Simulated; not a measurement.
**SiPHO (singlet): correlated methods under varied settings at a displaced geometry (v2)**

Aim: run SiPHO (singlet) at one geometry under a spread of methods and options, and see what each costs and gives.

Computed with an electronic-structure code, Gaussian basis. Level: the settings change from run to run.

13 further runs of the same task are left out: 5 that didn't finish, 8 set aside as unsound or not needed.

### Step 1. The system

The geometry is a PBE0/def2-TZVP stationary point (not a proven minimum) with its atoms shifted at random (size 0.100 Å).

4 atoms, charge 0, spin multiplicity 1.

Atoms are counted from 1 here; the program's logs count them from 0.

Bond lengths: O1–P2 1.582 Å, O1–Si3 1.957 Å, P2–Si3 2.167 Å, Si3–H4 1.651 Å. Angles: P2–O1–Si3 74.7°, O1–P2–Si3 60.6°, O1–Si3–P2 44.8°, O1–Si3–H4 90.0°, P2–Si3–H4 80.9°.

### Step 2. HF/6-31G*

Contents of in.yaml:

```yaml
crystal:
  periodic: [false, false, false]
  atoms:
    - {symbol: O, position_ang: [0.180118, 1.047851, 0.326918]}
    - {symbol: P, position_ang: [-0.078557, -0.382245, 0.952983]}
    - {symbol: Si, position_ang: [-0.068496, -0.149185, -1.201536]}
    - {symbol: H, position_ang: [1.463543, -0.729716, -0.994329]}
basis:
  gaussian: {orbitals: "6-31G*"}
magnetization: {spin_polarized: true, initial_magnetization: 0}
hamiltonian: {xc: hf}
scf: {lower_state_search: off}
output: {orbitals: {seedname: orbitals}}
```

On the command line:

```bash
dft run in.yaml --threads 1 --pin off --events-out ev --progress --plain --max-ram 2393MiB
```

Standard output:

```text
Functional definition: HF
  name "HF"
  cite "Fock, Z. Phys. 61, 126 (1930) doi:10.1007/BF01340294"
  parent pbe
  exchange = exact_x
  correlation = 0
these checks for a lower state are left out or cut short: stability, starts, cluster_reference, orbital_swaps, neighbouring_geometries, increment
491 factors; integrals over basis functions are off by at most 9.6e-4 eV
mean field evaluation 1: about -19181.0025 eV, gradient 2.4e1 eV
mean field evaluation 2: about -19181.0530 eV, gradient 2.4e1 eV
mean field evaluation 4: about -19183.6899 eV, gradient 2.0e0 eV
mean field evaluation 8: about -19183.7808 eV, gradient 3.2e-1 eV
mean field -19183.78620391 eV, -704.9911397562 hartree, gradient 5.0e-6 eV, S^2 0.000000; 0 other end points of the search recorded, 0 dependent functions left out
reference -19183.78620391 eV, -704.9911397562 hartree; 19, 19 occupied and 36, 36 virtual orbitals, 491 factors
Total energy: -19183.78620391 eV, -704.9911397562 hartree
Checks for a lower state left out: stability, starts, cluster_reference, orbital_swaps, neighbouring_geometries, increment
```

Run time: 0.33 s. Hardware: 1 thread of Arm Neoverse V2, shared host.

From the report: ⟨S²⟩ of the determinant 0.000 (pure singlet: 0.00).

### Step 3. HF/cc-pVDZ

in.yaml, as its differences from that of step 2:

```diff
@@ -8,4 +8,4 @@
 basis:
-  gaussian: {orbitals: "6-31G*"}
-magnetization: {spin_polarized: true, initial_magnetization: 0}
+  gaussian: {orbitals: cc-pVDZ}
+magnetization: {spin_polarized: false}
 hamiltonian: {xc: hf}
```

Launched as before.

Standard output:

```text
Functional definition: HF
  name "HF"
  cite "Fock, Z. Phys. 61, 126 (1930) doi:10.1007/BF01340294"
  parent pbe
  exchange = exact_x
  correlation = 0
these checks for a lower state are left out or cut short: stability, starts, cluster_reference, orbital_swaps, neighbouring_geometries, increment
548 factors; integrals over basis functions are off by at most 9.0e-4 eV
mean field evaluation 1: about -19182.1573 eV, gradient 3.3e1 eV
mean field evaluation 2: about -19182.2014 eV, gradient 3.3e1 eV
mean field evaluation 4: about -19184.7022 eV, gradient 2.8e0 eV
mean field evaluation 8: about -19184.7973 eV, gradient 2.0e-1 eV
mean field -19184.79837619 eV, -705.0283364014 hartree, gradient 3.7e-6 eV, S^2 0.000000; 0 other end points of the search recorded, 0 dependent functions left out
reference -19184.79837619 eV, -705.0283364014 hartree; 19, 19 occupied and 36, 36 virtual orbitals, 548 factors
Total energy: -19184.79837619 eV, -705.0283364014 hartree
Checks for a lower state left out: stability, starts, cluster_reference, orbital_swaps, neighbouring_geometries, increment
```

It took 0.33 s on 1 thread of Arm Neoverse V2, shared host.

### Step 4. CISDT/STO-3G

in.yaml, as its differences from that of step 3:

```diff
@@ -8,6 +8,4 @@
 basis:
-  gaussian: {orbitals: cc-pVDZ}
-magnetization: {spin_polarized: false}
-hamiltonian: {xc: hf}
-scf: {lower_state_search: off}
-output: {orbitals: {seedname: orbitals}}
+  gaussian: {orbitals: STO-3G, point_charges: [{charge: -0.50, position_ang: [5.682, 0.725, -0.371]}]}
+hamiltonian: {pseudopotentials: {relativity: none}}
+correlation: {active_space: {ras: {orbitals: [8, 0, 5], electrons: 16, max_holes: 3, max_particles: 3}, fixed_orbitals: true}}
```

Launched as before.

Standard output:

```text
Functional definition: HF
  name "HF"
  cite "Fock, Z. Phys. 61, 126 (1930) doi:10.1007/BF01340294"
  parent pbe
  exchange = exact_x
  correlation = 0
281 factors; integrals over basis functions are off by at most 2.2e-5 eV
mean field evaluation 1: about -18958.6595 eV, gradient 2.3e1 eV
mean field evaluation 2: about -18958.7251 eV, gradient 2.4e1 eV
mean field evaluation 4: about -18960.9809 eV, gradient 1.5e0 eV
mean field evaluation 8: about -18961.0122 eV, gradient 3.7e-4 eV
mean field evaluation 16: about -18956.4901 eV, gradient 2.7e1 eV
mean field -18961.01121088 eV, -696.8043097647 hartree, gradient 2.7e-6 eV, S^2 0.000000; 1 other end points of the search recorded, 0 dependent functions left out
reference -18961.01121088 eV, -696.8043097647 hartree; 19, 19 occupied and 5, 5 virtual orbitals, 281 factors
state -18965.84920054 eV, -696.9821026054 hartree
Total energy: -18965.84920054 eV, -696.9821026054 hartree
```

Wall time 0.33 s (1 thread of Arm Neoverse V2, shared host).

From the report: 25,761 determinants.

### Step 5. MP2 on RHF/cc-pVDZ

Contents of in.yaml:

```yaml
crystal:
  periodic: [false, false, false]
  atoms:
    - {symbol: O, position_ang: [0.180118, 1.047851, 0.326918]}
    - {symbol: P, position_ang: [-0.078557, -0.382245, 0.952983]}
    - {symbol: Si, position_ang: [-0.068496, -0.149185, -1.201536]}
    - {symbol: H, position_ang: [1.463543, -0.729716, -0.994329]}
basis:
  gaussian: {orbitals: cc-pVDZ}
magnetization: {spin_polarized: false}
correlation: {method: mp2, electrons: outside_noble_gas}
output: {forces: true}
```

Launched as before.

Standard output, shortened:

```text
Functional definition: HF
  name "HF"
  cite "Fock, Z. Phys. 61, 126 (1930) doi:10.1007/BF01340294"
  parent pbe
[...]
548 factors; integrals over basis functions are off by at most 9.0e-4 eV
[...]
mean field -19184.79837619 eV, -705.0283364014 hartree, gradient 3.7e-6 eV, S^2 0.000000; 1 other end points of the search recorded, 0 dependent functions left out; unrestricted orbitals would lower it
11 core orbitals not correlated: weight in the atoms' cores, before any rotation towards them, 1.000 or more for the frozen orbitals, at most 0.000 for the correlated occupied ones
reference -19184.79837619 eV, -705.0283364014 hartree; 8, 8 occupied and 36, 36 virtual orbitals, 548 factors
second order -10.54926277 eV of doubles, -0.00000000 eV of singles
[...]
Total energy: -19195.34763896 eV, -705.4160146578 hartree
Atom 0 at     0.180118     1.047851     0.326918 Å, force     0.117208     1.391720     0.119966 eV/Å
Atom 1 at    -0.078557    -0.382245     0.952983 Å, force    -0.179355    -1.016535     1.350773 eV/Å
Atom 2 at    -0.068496    -0.149185    -1.201536 Å, force     1.157004    -0.676400    -1.176770 eV/Å
Atom 3 at     1.463543    -0.729716    -0.994329 Å, force    -1.094857     0.301214    -0.293969 eV/Å
Dipole moment:    -0.121692    -0.267372     0.273517 e Å
```

Wall time 0.9 s (1 thread of Arm Neoverse V2, shared host).

### Step 6. HF/STO-3G

in.yaml, as its differences from that of step 5:

```diff
@@ -8,5 +8,5 @@
 basis:
-  gaussian: {orbitals: cc-pVDZ}
+  gaussian: {orbitals: STO-3G}
 magnetization: {spin_polarized: false}
-correlation: {method: mp2, electrons: outside_noble_gas}
-output: {forces: true}
+hamiltonian: {xc: hf}
+output: {orbitals: {seedname: orbitals}}
```

The command is unchanged.

Standard output:

```text
Functional definition: HF
  name "HF"
  cite "Fock, Z. Phys. 61, 126 (1930) doi:10.1007/BF01340294"
  parent pbe
  exchange = exact_x
  correlation = 0
281 factors; integrals over basis functions are off by at most 2.2e-5 eV
mean field evaluation 1: about -18958.6613 eV, gradient 2.4e1 eV
mean field evaluation 2: about -18958.7273 eV, gradient 2.4e1 eV
mean field evaluation 4: about -18961.0188 eV, gradient 1.5e0 eV
mean field evaluation 8: about -18961.0484 eV, gradient 2.2e-4 eV
mean field evaluation 16: about -18940.3553 eV, gradient 1.5e1 eV
mean field -18961.04737874 eV, -696.8056389092 hartree, gradient 1.9e-5 eV, S^2 0.000000; 0 other end points of the search recorded, 0 dependent functions left out
reference -18961.04737874 eV, -696.8056389092 hartree; 19, 19 occupied and 5, 5 virtual orbitals, 281 factors
Total energy: -18961.04737874 eV, -696.8056389092 hartree
```

It took 0.12 s on 1 thread of Arm Neoverse V2, shared host.

### Step 7. CCSD/def2-SVP

in.yaml, as its differences from that of step 6:

```diff
@@ -8,5 +8,5 @@
 basis:
-  gaussian: {orbitals: STO-3G}
+  gaussian: {orbitals: def2-SVP}
 magnetization: {spin_polarized: false}
-hamiltonian: {xc: hf}
-output: {orbitals: {seedname: orbitals}}
+hamiltonian: {xc: {name: PBE}}
+correlation: {method: ccsd, electrons: valence}
```

Same command.

Standard output, shortened:

```text
Functional definition: PBE
  name "PBE"
  cite "Perdew, Burke & Ernzerhof, Phys. Rev. Lett. 77, 3865 (1996) doi:10.1103/PhysRevLett.77.3865"
  parent pbe
[...]
503 factors; integrals over basis functions are off by at most 1.1e-3 eV
[...]
mean field -19210.38201571 eV, -705.9685178129 hartree, gradient 9.6e-7 eV, S^2 0.000000; 2 other end points of the search recorded, 0 dependent functions left out
11 core orbitals not correlated: weight in the atoms' cores, before any rotation towards them, 1.000 or more for the frozen orbitals, at most 0.000 for the correlated occupied ones
reference -19176.37666015 eV, -704.7188440456 hartree; 8, 8 occupied and 36, 36 virtual orbitals, 503 factors
second order -11.78902720 eV of doubles, -0.71358044 eV of singles
cycle   1  -11.20540483 eV  change     1.3e0 eV  update   1.9e-1
[...]
cycle  13  -12.10564662 eV  change    1.4e-5 eV  update   9.5e-6
Total energy: -19188.48230677 eV, -705.1637183535 hartree
```

Run time: 2.1 s. Hardware: 1 thread of Arm Neoverse V2, shared host.

From the report: correlation -12.1056 eV; T1 0.029; largest double amplitude 0.06. The orbitals are Kohn-Sham ones, so correlation energy and T1 don't compare with those on Hartree-Fock orbitals.

### Step 8. CASSCF(12,8)/6-31G

in.yaml, as its differences from that of step 7:

```diff
@@ -8,5 +8,5 @@
 basis:
-  gaussian: {orbitals: def2-SVP}
-magnetization: {spin_polarized: false}
-hamiltonian: {xc: {name: PBE}}
-correlation: {method: ccsd, electrons: valence}
+  gaussian: {orbitals: 6-31G, fitting: {mean_field: def2-universal-jkfit}}
+correlation: {active_space: {window: {electrons: 12, orbitals: 8}}}
+accuracy: high
+scf: {lower_state_search: full}
```

Launched as before.

Standard output:

```text
Functional definition: HF
  name "HF"
  cite "Fock, Z. Phys. 61, 126 (1930) doi:10.1007/BF01340294"
  parent pbe
  exchange = exact_x
  correlation = 0
351 factors; integrals over basis functions are off by at most 1.0e-1 eV
mean field evaluation 1: about -19177.5475 eV, gradient 3.2e1 eV
mean field evaluation 2: about -19177.7018 eV, gradient 3.5e1 eV
mean field evaluation 4: about -19180.2124 eV, gradient 9.5e-1 eV
mean field evaluation 8: about -19180.2339 eV, gradient 4.5e-8 eV
mean field -19180.23393178 eV, -704.8605961632 hartree, gradient 4.5e-8 eV, S^2 0.000000; 1 other end points of the search recorded, 0 dependent functions left out
reference -19180.23393178 eV, -704.8605961632 hartree; 19, 19 occupied and 18, 18 virtual orbitals, 351 factors
state -19182.31214787 eV, -704.9369691961 hartree
Total energy: -19182.31214787 eV, -704.9369691961 hartree
```

Run time: 3.1 s. Hardware: 1 thread of Arm Neoverse V2, shared host.

From the report: 784 determinants; active occupations 2.00, 2.00, 2.00, 1.99, 1.96, 1.93, 0.07, 0.04.

### Step 9. MRCISD+Q(relaxed)(6,4)/6-31G

Contents of in.yaml:

```yaml
crystal:
  periodic: [false, false, false]
  atoms:
    - {symbol: O, position_ang: [0.180118, 1.047851, 0.326918]}
    - {symbol: P, position_ang: [-0.078557, -0.382245, 0.952983]}
    - {symbol: Si, position_ang: [-0.068496, -0.149185, -1.201536]}
    - {symbol: H, position_ang: [1.463543, -0.729716, -0.994329]}
basis:
  gaussian: {orbitals: 6-31G}
correlation: {method: fic_mrcisd_q_relaxed, electrons: outside_noble_gas, active_space: {window: {electrons: 6, orbitals: 4}, states: [{multiplicity: 1, weights: [1, 1]}, {multiplicity: 3, weights: [1]}]}}
```

Launched as before.

Standard output, shortened:

```text
Functional definition: HF
  name "HF"
  cite "Fock, Z. Phys. 61, 126 (1930) doi:10.1007/BF01340294"
  parent pbe
[...]
767 factors; integrals over basis functions are off by at most 3.9e-8 eV
[...]
mean field -19180.23543244 eV, -704.8606513116 hartree, gradient 3.2e-6 eV, S^2 0.000000; 1 other end points of the search recorded, 0 dependent functions left out; unrestricted orbitals would lower it
reference -19180.23543244 eV, -704.8606513116 hartree; 19, 19 occupied and 18, 18 virtual orbitals, 767 factors
state -19180.54769972 eV, -704.8721269224 hartree
state -19179.12249402 eV, -704.8197515793 hartree
contracted CI cycle   1: correlation 0.00000000 eV, 0.0000000000 hartree, residual 2.09e1 eV
contracted CI cycle   2: correlation -5.61634677 eV, -0.2063969369 hartree, residual 4.60e0 eV
contracted CI cycle   3: correlation -6.02568387 eV, -0.2214397979 hartree, residual 1.47e0 eV
[...]
contracted CI cycle   3: correlation -5.82720547 eV, -0.2141458510 hartree, residual 1.39e0 eV
contracted CI cycle   4: correlation -5.85891505 eV, -0.2153111567 hartree, residual 5.94e-1 eV
contracted CI cycle   5: correlation -5.86621989 eV, -0.2155796048 hartree, residual 2.05e-1 eV
contracted CI cycle   6: correlation -5.86728113 eV, -0.2156186045 hartree, residual 7.67e-2 eV
contracted CI cycle   7: correlation -5.86744863 eV, -0.2156247600 hartree, residual 3.52e-2 eV
contracted CI cycle   8: correlation -5.86748652 eV, -0.2156261524 hartree, residual 1.57e-2 eV
contracted CI cycle   9: correlation -5.86749426 eV, -0.2156264370 hartree, residual 7.73e-3 eV
contracted CI cycle  10: correlation -5.86749577 eV, -0.2156264924 hartree, residual 3.70e-3 eV
contracted CI cycle  11: correlation -5.86749606 eV, -0.2156265032 hartree, residual 1.79e-3 eV
state -19179.83937953 eV, -704.8460966358 hartree; corrected -19186.39116512 eV, -705.0868703151 hartree
Total energy: -19186.47763736 eV, -705.0900481115 hartree
```

Run time: 2 s. Hardware: 1 thread of Arm Neoverse V2, shared host.

From the report: 16 determinants; active occupations (of the averaged states) 1.99, 1.97, 1.34, 0.70.

### Step 10. CCSD/6-31++G**

Contents of in.yaml:

```yaml
crystal:
  periodic: [false, false, false]
  atoms:
    - {symbol: O, position_ang: [0.180118, 1.047851, 0.326918]}
    - {symbol: P, position_ang: [-0.078557, -0.382245, 0.952983]}
    - {symbol: Si, position_ang: [-0.068496, -0.149185, -1.201536]}
    - {symbol: H, position_ang: [1.463543, -0.729716, -0.994329]}
basis:
  gaussian: {orbitals: "6-31++G**"}
magnetization: {spin_polarized: false}
hamiltonian: {xc: {name: PBE0}}
correlation: {method: ccsd, electrons: valence}
output: {forces: true}
```

The command is unchanged.

Standard output, shortened:

```text
Functional definition: PBE0
  name "PBE0"
  cite "Adamo & Barone, J. Chem. Phys. 110, 6158 (1999) doi:10.1063/1.478522"
  cite "Perdew, Burke & Ernzerhof, Phys. Rev. Lett. 77, 3865 (1996) doi:10.1103/PhysRevLett.77.3865"
  parent pbe
[...]
610 factors; integrals over basis functions are off by at most 9.3e-4 eV
[...]
mean field -19217.73858597 eV, -706.2388667833 hartree, gradient 3.2e-6 eV, S^2 0.000000; 0 other end points of the search recorded, 0 dependent functions left out
11 core orbitals not correlated: weight in the atoms' cores, before any rotation towards them, 1.000 or more for the frozen orbitals, at most 0.000 for the correlated occupied ones
reference -19183.34259101 eV, -704.9748372829 hartree; 8, 8 occupied and 52, 52 virtual orbitals, 610 factors
second order -11.30244514 eV of doubles, -0.39282752 eV of singles
cycle   1  -10.77505160 eV  change    9.0e-1 eV  update   1.7e-1
[...]
cycle  18  -11.52612163 eV  change    7.6e-8 eV  update   9.8e-7
[...]
Total energy: -19194.86871263 eV, -705.3984144399 hartree
Atom 0 at     0.180118     1.047851     0.326918 Å, force    -0.125338    -0.011360     0.022838 eV/Å
Atom 1 at    -0.078557    -0.382245     0.952983 Å, force     0.032755    -0.044029     0.880515 eV/Å
Atom 2 at    -0.068496    -0.149185    -1.201536 Å, force     1.316684    -0.307096    -0.660889 eV/Å
Atom 3 at     1.463543    -0.729716    -0.994329 Å, force    -1.224100     0.362485    -0.242464 eV/Å
Dipole moment:    -0.149592    -0.378085     0.238294 e Å
```

Wall time 7.5 s (1 thread of Arm Neoverse V2, shared host).

From the report: correlation -11.5261 eV; T1 0.016; largest double amplitude 0.04. The orbitals are Kohn-Sham ones, so correlation energy and T1 don't compare with those on Hartree-Fock orbitals.

### Step 11. The runs in one table

```csv
level,correlated,functions,energy (eV),time
HF/6-31G*,,55,-19183.7862,0.33 s
HF/cc-pVDZ,,55,-19184.7984,0.33 s
CISDT/STO-3G (beside a point charge),valence,24,-18965.8492,0.33 s
MP2 on RHF/cc-pVDZ,outside noble gas,55,-19195.3476,0.9 s
HF/STO-3G,,24,-18961.0474,0.12 s
CCSD/def2-SVP (on PBE orbitals),valence,55,-19188.4823,2.1 s
"CASSCF(12,8)/6-31G",,37,-19182.3121,3.1 s
"MRCISD+Q(relaxed)(6,4)/6-31G (mean of several states)",outside noble gas,37,-19186.4776,2 s
CCSD/6-31++G** (on PBE0 orbitals),valence,71,-19194.8687,7.5 s
```

### Step 12. Outcome

```
quantity                                     value
    runs                                         9
quickest                         HF/STO-3G, 0.12 s
 slowest  CCSD/6-31++G** (on PBE0 orbitals), 7.5 s
```

What this shows: Total energies in different bases, with other cores or another treatment of relativity can't be set against each other. CCSD/6-31++G** (on PBE0 orbitals) took 63 times as long as HF/STO-3G; the jobs differ in more than the method.
